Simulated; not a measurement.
# BP+ (quartet): correlated methods under varied settings at distance B1–P2 = 3.438 Å

Aim: run BP+ (quartet) at one geometry under a spread of methods and options, and see what each costs and gives.

Method: the settings change from run to run; program: unnamed code, Gaussian basis.

15 further runs of the same task are left out: 9 that didn't finish, 6 set aside as unsound or not needed. Runs told in other sessions of the task aren't counted.

## 1. The system

The geometry derives from a PBE0/def2-TZVP stationary point (not a proven minimum). One bond is set to the value named and the two fragments are kept rigid.

2 atoms, charge 1, spin multiplicity 4.

Atoms are counted from 1 here; the program's logs count them from 0.

No contacts short enough for the rule that draws bonds.

## 2. NEVPT2(5,5)/def2-mTZVP

Input file in.yaml:

```yaml
crystal:
  periodic: [false, false, false]
  atoms:
    - {symbol: B, position_ang: [0.000000, 0.000000, 0.000000]}
    - {symbol: P, position_ang: [0.000000, 0.000000, 3.438000]}
basis:
  gaussian: {orbitals: def2-mTZVP}
total_charge: 1
magnetization: {spin_polarized: false, initial_magnetization: 3}
correlation: {method: sc_nevpt2, electrons: all, active_space: {window: {electrons: 5, orbitals: 5}}}
scf: {lower_state_search: off}
output: {forces: true}
```

On the command line:

```bash
$ dft run in.yaml --threads 1 --pin off --events-out ev --progress --plain --max-ram 2393MiB
```

Log:

```text
Functional definition: HF
  name "HF"
  cite "Fock, Z. Phys. 61, 126 (1930) doi:10.1007/BF01340294"
  parent pbe
  exchange = exact_x
  correlation = 0
these checks for a lower state are left out or cut short: stability, starts, cluster_reference, orbital_swaps, neighbouring_geometries, increment
346 factors; integrals over basis functions are off by at most 5.8e-4 eV
mean field evaluation 1: about -9930.4632 eV, gradient 8.1e0 eV
mean field evaluation 2: about -9930.4652 eV, gradient 8.1e0 eV
mean field evaluation 4: about -9930.8588 eV, gradient 2.2e0 eV
mean field evaluation 8: about -9930.9194 eV, gradient 1.8e-1 eV
mean field -9930.92100791 eV, -364.9546156208 hartree, gradient 2.2e-6 eV, S^2 3.750000; 0 other end points of the search recorded, 0 dependent functions left out
reference -9930.92100791 eV, -364.9546156208 hartree; 11, 8 occupied and 30, 33 virtual orbitals, 346 factors
state -9931.54186825 eV, -364.9774318175 hartree
state -9931.54186825 eV, -364.9774318175 hartree; corrected -9934.84970575 eV, -365.0989926034 hartree
the calculation of the forces begins
Total energy: -9934.84970575 eV, -365.0989926034 hartree
Atom 0 at     0.000000     0.000000     0.000000 Å, force    -0.000000     0.000000     0.410118 eV/Å
Atom 1 at     0.000000     0.000000     3.438000 Å, force     0.000000    -0.000000    -0.410118 eV/Å
Dipole moment:    -0.000000    -0.000000    -2.019883 e Å
Checks for a lower state left out: stability, starts, cluster_reference, orbital_swaps, neighbouring_geometries, increment
```

It took 0.54 s on 1 thread of Intel Xeon at 2.80GHz, shared host.

From the report: 8 determinants; active occupations 1.91, 1.00, 1.00, 1.00, 0.09.

## 3. MP2 on ROHF/cc-pVDZ

Input file in.yaml:

```yaml
crystal:
  periodic: [false, false, false]
  atoms:
    - {symbol: B, position_ang: [0.000000, 0.000000, 0.000000]}
    - {symbol: P, position_ang: [0.000000, 0.000000, 3.438000]}
basis:
  gaussian: {orbitals: cc-pVDZ}
total_charge: 1
magnetization: {spin_polarized: false, initial_magnetization: 3}
correlation: {method: mp2, electrons: all}
accuracy: high
output: {forces: true}
```

The command is unchanged.

Log:

```text
Functional definition: HF
  name "HF"
  cite "Fock, Z. Phys. 61, 126 (1930) doi:10.1007/BF01340294"
  parent pbe
  exchange = exact_x
  correlation = 0
581 factors; integrals over basis functions are off by at most 3.6e-9 eV
mean field evaluation 1: about -9930.4242 eV, gradient 7.6e0 eV
mean field evaluation 2: about -9930.4471 eV, gradient 7.5e0 eV
mean field evaluation 4: about -9930.8374 eV, gradient 2.3e0 eV
mean field evaluation 8: about -9930.8828 eV, gradient 4.2e-1 eV
mean field evaluation 16: about -9930.8911 eV, gradient 6.5e-9 eV
mean field -9930.89114977 eV, -364.9535183543 hartree, gradient 1.8e-8 eV, S^2 3.750000; 0 other end points of the search recorded, 0 dependent functions left out
mean field evaluation 32: about -9930.9093 eV, gradient 2.5e-1 eV
mean field evaluation 64: about -9929.6688 eV, gradient 5.9e0 eV
reference -9930.89114977 eV, -364.9535183543 hartree; 11, 8 occupied and 21, 24 virtual orbitals, 581 factors
second order -2.88454048 eV of doubles, -0.00447569 eV of singles
the calculation of the forces begins
Total energy: -9933.78016594 eV, -365.0596877403 hartree
Atom 0 at     0.000000     0.000000     0.000000 Å, force    -0.000000     0.000000     0.475272 eV/Å
Atom 1 at     0.000000     0.000000     3.438000 Å, force     0.000000    -0.000000    -0.475272 eV/Å
Dipole moment:     0.000000     0.000000    -1.954041 e Å
```

Run time: 0.84 s. Hardware: 1 thread of Intel Xeon at 2.80GHz, shared host.

## 4. HF (ROHF)/STO-3G

Input file in.yaml:

```yaml
crystal:
  periodic: [false, false, false]
  atoms:
    - {symbol: B, position_ang: [0.000000, 0.000000, 0.000000]}
    - {symbol: P, position_ang: [0.000000, 0.000000, 3.438000]}
basis:
  gaussian: {orbitals: STO-3G}
total_charge: 1
magnetization: {spin_polarized: false, initial_magnetization: 3}
hamiltonian: {xc: hf}
accuracy: high
scf: {lower_state_search: off}
output: {forces: true, orbitals: {seedname: orbitals}}
```

Same command.

Log:

```text
Functional definition: HF
  name "HF"
  cite "Fock, Z. Phys. 61, 126 (1930) doi:10.1007/BF01340294"
  parent pbe
  exchange = exact_x
  correlation = 0
these checks for a lower state are left out or cut short: stability, starts, cluster_reference, orbital_swaps, neighbouring_geometries, increment
208 factors; integrals over basis functions are off by at most 1.2e-8 eV
mean field evaluation 1: about -9818.4331 eV, gradient 3.3e0 eV
mean field evaluation 2: about -9818.4379 eV, gradient 3.3e0 eV
mean field evaluation 4: about -9818.4696 eV, gradient 2.1e0 eV
mean field evaluation 8: about -9818.5131 eV, gradient 2.1e0 eV
mean field evaluation 16: about -9818.7398 eV, gradient 8.0e-9 eV
mean field -9818.73984333 eV, -360.8320338614 hartree, gradient 3.2e-8 eV, S^2 3.750000; 0 other end points of the search recorded, 0 dependent functions left out
the calculation of the forces begins
reference -9818.73984333 eV, -360.8320338614 hartree; 11, 8 occupied and 3, 6 virtual orbitals, 208 factors
Total energy: -9818.73984333 eV, -360.8320338614 hartree
Atom 0 at     0.000000     0.000000     0.000000 Å, force    -0.000000    -0.000000     0.948180 eV/Å
Atom 1 at     0.000000     0.000000     3.438000 Å, force     0.000000     0.000000    -0.948180 eV/Å
Dipole moment:    -0.000000     0.000000    -1.851517 e Å
Checks for a lower state left out: stability, starts, cluster_reference, orbital_swaps, neighbouring_geometries, increment
```

Wall time 0.12 s (1 thread of Intel Xeon at 2.80GHz, shared host).

## 5. NEVPT4(SD)(3,4)/cc-pVDZ

Input file in.yaml:

```yaml
crystal:
  periodic: [false, false, false]
  atoms:
    - {symbol: B, position_ang: [0.000000, 0.000000, 0.000000]}
    - {symbol: P, position_ang: [0.000000, 0.000000, 3.438000]}
basis:
  gaussian: {orbitals: cc-pVDZ}
total_charge: 1
magnetization: {spin_polarized: false, initial_magnetization: 3}
correlation: {method: fic_nevpt4_sd, electrons: outside_noble_gas, active_space: {window: {electrons: 3, orbitals: 4}}}
```

Launched as before.

Log:

```text
Functional definition: HF
  name "HF"
  cite "Fock, Z. Phys. 61, 126 (1930) doi:10.1007/BF01340294"
  parent pbe
  exchange = exact_x
  correlation = 0
325 factors; integrals over basis functions are off by at most 2.9e-4 eV
mean field evaluation 1: about -9930.4273 eV, gradient 7.6e0 eV
mean field evaluation 2: about -9930.4460 eV, gradient 7.5e0 eV
mean field evaluation 4: about -9930.8374 eV, gradient 2.3e0 eV
mean field evaluation 8: about -9930.8826 eV, gradient 4.3e-1 eV
mean field evaluation 16: about -9930.8911 eV, gradient 1.2e-6 eV
mean field -9930.89113527 eV, -364.9535178214 hartree, gradient 2.7e-6 eV, S^2 3.750000; 0 other end points of the search recorded, 0 dependent functions left out
reference -9930.89113527 eV, -364.9535178214 hartree; 11, 8 occupied and 21, 24 virtual orbitals, 325 factors
state -9930.89113527 eV, -364.9535178214 hartree
state -9930.89113527 eV, -364.9535178214 hartree; corrected -9934.66497700 eV, -365.0922039470 hartree
WARN: 1 active orbitals are nearly empty or full. The corrections depend on them more than the energy does, and are more stable in an active space without them
Total energy: -9934.66497700 eV, -365.0922039470 hartree
```

It took 0.66 s on 1 thread of Intel Xeon at 2.80GHz, shared host.

From the report: 2 determinants; active occupations 1.00, 1.00, 1.00, 0.00. The report marks this result as in doubt.

## 6. MP2 on UHF/def2-SVPD

Input file in.yaml:

```yaml
crystal:
  periodic: [false, false, false]
  atoms:
    - {symbol: B, position_ang: [0.000000, 0.000000, 0.000000]}
    - {symbol: P, position_ang: [0.000000, 0.000000, 3.438000]}
basis:
  gaussian: {orbitals: def2-SVPD}
total_charge: 1
magnetization: {spin_polarized: true, initial_magnetization: 3}
correlation: {method: mp2, electrons: valence}
```

The command is unchanged.

Log:

```text
Functional definition: HF
  name "HF"
  cite "Fock, Z. Phys. 61, 126 (1930) doi:10.1007/BF01340294"
  parent pbe
  exchange = exact_x
  correlation = 0
414 factors; integrals over basis functions are off by at most 5.7e-4 eV
mean field evaluation 1: about -9926.3125 eV, gradient 7.6e0 eV
mean field evaluation 2: about -9926.3136 eV, gradient 7.6e0 eV
mean field evaluation 4: about -9927.0554 eV, gradient 6.9e-1 eV
mean field evaluation 8: about -9927.0835 eV, gradient 4.5e-1 eV
mean field evaluation 16: about -9927.0978 eV, gradient 5.8e-6 eV
mean field evaluation 32: about -9926.8092 eV, gradient 2.9e0 eV
mean field -9927.09781947 eV, -364.8141160371 hartree, gradient 5.8e-6 eV, S^2 3.827346; 4 other end points of the search recorded, 0 dependent functions left out
6 core orbitals not correlated: weight in the atoms' cores, before any rotation towards them, 1.000 or more for the frozen orbitals, at most 0.000 for the correlated occupied ones
reference -9927.09781947 eV, -364.8141160371 hartree; 5, 2 occupied and 33, 36 virtual orbitals, 414 factors
second order -2.73340807 eV of doubles, -0.00000000 eV of singles
Total energy: -9929.83122754 eV, -364.9145669308 hartree
```

Run time: 0.42 s. Hardware: 1 thread of Intel Xeon at 2.80GHz, shared host.

From the report: ⟨S²⟩ of the determinant 3.827 (pure quartet: 3.75).

## 7. The runs in one table

Where basis and cores are those of an earlier FCI/cc-pVDZ run (-9934.8360 eV), and the records show the same count of frozen orbitals and kind of state, the miss against it is given; a blank cell means that this couldn't be shown. † marks a result that the program doubts.

| level | correlated | functions | energy (eV) | from FCI (meV) | time |
| --- | --- | --- | --- | --- | --- |
| NEVPT2(5,5)/def2-mTZVP | all | 41 | -9934.8497 |  | 0.54 s |
| MP2 on ROHF/cc-pVDZ | all | 32 | -9933.7802 |  | 0.84 s |
| HF (ROHF)/STO-3G |  | 14 | -9818.7398 |  | 0.12 s |
| NEVPT4(SD)(3,4)/cc-pVDZ † | outside noble gas | 32 | -9934.6650 | 171.0 | 0.66 s |
| MP2 on UHF/def2-SVPD | valence | 44 | -9929.8312 |  | 0.42 s |

## 8. Summary of results

```
quantity                        value
    runs                            5
quickest     HF (ROHF)/STO-3G, 0.12 s
 slowest  MP2 on ROHF/cc-pVDZ, 0.84 s
```

Total energies in different bases, with other cores or another treatment of relativity can't be set against each other. MP2 on ROHF/cc-pVDZ took 7 times as long as HF (ROHF)/STO-3G; the jobs differ in more than the method.
